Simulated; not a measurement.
EuS:
```xyz
2
Lattice="0.0000 2.9368 2.9368 2.9368 0.0000 2.9368 2.9368 2.9368 0.0000" Properties=species:S:1:pos:R:3 pbc="T T T"
Eu     0.0000     0.0000     0.0000
S      2.9368     2.9368     2.9368
```
Starting moments (μB, in the order of the atoms Eu S): 7.1 -0.1.

Relaxed with r²SCAN. Special points in fractions of this cell's reciprocal vectors: Γ (0.000, 0.000, 0.000); X (0.500, 0.000, 0.500); U (0.625, 0.250, 0.625); K (0.375, 0.375, 0.750); L (0.500, 0.500, 0.500); W (0.500, 0.250, 0.750).

### Question
List the band energies nearest the Fermi level at these points for DFT-r²SCAN with PAW potentials.

### Answer
In eV from the Fermi level; about four levels below and three above (degenerate sets whole), none deeper than 8.9 eV; points with the same levels are listed once.

```
k                            below                above
---  -----------------------------  -------------------
Γ ↑        -0.42 -0.28 -0.28 -0.28       0.09 0.09 0.09
X ↑  -0.33 -0.33 -0.28 -0.08 -0.08       3.41 4.00 5.12
U ↑        -0.33 -0.32 -0.28 -0.22       0.99 4.09 4.49
L ↑        -0.31 -0.31 -0.27 -0.27  3.40 3.70 4.08 4.08
W ↑  -0.34 -0.34 -0.30 -0.28 -0.26       2.19 2.19 4.10
Γ ↓              -2.83 -2.83 -2.83       2.12 2.12 2.12
X ↓        -3.94 -3.16 -3.16 -0.05       4.51 4.89 5.62
U ↓              -4.19 -3.87 -3.62       1.37 4.51 5.26
L ↓              -5.44 -4.06 -4.06  3.38 4.62 5.30 5.30
W ↓              -4.24 -3.75 -3.75       2.59 2.59 5.03
```

Space group Fm-3m (rock salt). The cell was relaxed with r²SCAN under the symmetry of its start. Spin order of the final state: ferromagnetic, chosen from 3 collinear starts compared on coarse meshes (ties went to the first, and starts can fall back to one state), not a proven ground state. Caveat: open 4f shells can settle in a state that is not the lowest. Other orbital occupations within this spin state were not tried. No Hubbard U is applied. The measured gap is 1.65 eV (compiled measured gap; kind and temperature not stated; temperature not stated; as given in Manish Kothakonda, Aaron D. Kaplan, Eric B. Isaacs et al., ACS Materials Au (2022), arXiv:2208.02841), which this level misses. Scalar-relativistic: spin–orbit coupling is off unless named, which matters more the heavier the elements.

Potentials: the later of the program's two PAW sets.
